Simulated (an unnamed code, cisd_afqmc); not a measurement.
Species: NaCl, charge 0, singlet. NaCl (SMILES [Na][Cl]).
B3LYP-D3(BJ)/def2-TZVP minimum from the unnamed code:
```
Na
Cl 1 2.3632
```

Quantity: enthalpy of formation at 298 K (by atomisation, with harmonic B3LYP-D3(BJ) thermal terms and the atoms' measured values of the G2/97 table; no spin-orbit terms), in kcal/mol. Radicals and triplets start from unrestricted determinants; spin-orbit coupling is neglected. Correlated methods leave the cores frozen. No relativity. AFQMC/CISD: phaseless, guided by CISD from CCSD amplitudes; bars are statistical, one sigma. Outlying blocks are dropped, and bars are widened where a walk drifts. Over all cases where full CI ran beside it in this data, AFQMC minus full CI had a median of +0.1 mEh and passed +0.4 mEh in a tenth of the cases. CBS(X,Y): correlation extrapolated as X^-3, Hartree-Fock from the larger set. A bracket is a step between two methods taken in the basis named. Full CI freezes restricted core orbitals, also for open shells; the composite that ends in it estimates full CI at the basis-set limit. For partners of very few electrons the exact lower level stands in for a higher one.

Measured: -43.6 kcal/mol, -182.4 kJ/mol (G2/97 table in ASE (Curtiss et al.)); atomic spin-orbit terms, which the calculations lack, would raise the computed values.

```json
[
 {"level": "MP2/def2-TZVPP", "program": "unnamed code", "enthalpy of formation at 298 K (kcal/mol)": "-41.7", "error against that value": "1.9"},
 {"level": "CCSD/def2-TZVPP", "program": "unnamed code", "enthalpy of formation at 298 K (kcal/mol)": "-37.3", "error against that value": "6.3"},
 {"level": "CCSD/CBS(def2-TZVPP,def2-QZVPP)", "program": "unnamed code", "enthalpy of formation at 298 K (kcal/mol)": "-43.1", "error against that value": "0.5"},
 {"level": "CCSD(T)/def2-SVP", "program": "unnamed code", "enthalpy of formation at 298 K (kcal/mol)": "-30.6", "error against that value": "13.0"},
 {"level": "CCSDT(Q)/def2-SVP", "program": "unnamed code", "enthalpy of formation at 298 K (kcal/mol)": "-30.7", "error against that value": "12.9"},
 {"level": "CCSDT(Q)/def2-QZVPP", "program": "unnamed code", "enthalpy of formation at 298 K (kcal/mol)": "-42.7", "error against that value": "0.9"},
 {"level": "AFQMC/CISD/def2-SVP", "program": "cisd_afqmc", "enthalpy of formation at 298 K (kcal/mol)": "-30.9 ± 0.2", "error against that value": "12.7"},
 {"level": "FCI/def2-SVP", "program": "unnamed code", "enthalpy of formation at 298 K (kcal/mol)": "-30.7", "error against that value": "12.9"},
 {"level": "CCSD(T)/CBS(def2-TZVPP,def2-QZVPP) + [AFQMC/CISD - CCSD(T)]/def2-QZVPP", "program": "unnamed code + cisd_afqmc", "enthalpy of formation at 298 K (kcal/mol)": "-46.2 ± 0.3", "error against that value": "-2.6"},
 {"level": "CCSD(T)/CBS(def2-TZVPP,def2-QZVPP) + [CCSDT(Q) - CCSD(T)]/def2-QZVPP + [CCSDTQ - CCSDT(Q)]/def2-SVP", "program": "unnamed code", "enthalpy of formation at 298 K (kcal/mol)": "-45.3", "error against that value": "-1.7"},
 {"level": "CCSD(T)/CBS(def2-TZVPP,def2-QZVPP) + [CCSDT(Q) - CCSD(T)]/def2-QZVPP + [FCI - CCSDT(Q)]/def2-SVP", "program": "unnamed code", "enthalpy of formation at 298 K (kcal/mol)": "-45.3", "error against that value": "-1.7"}
]
```
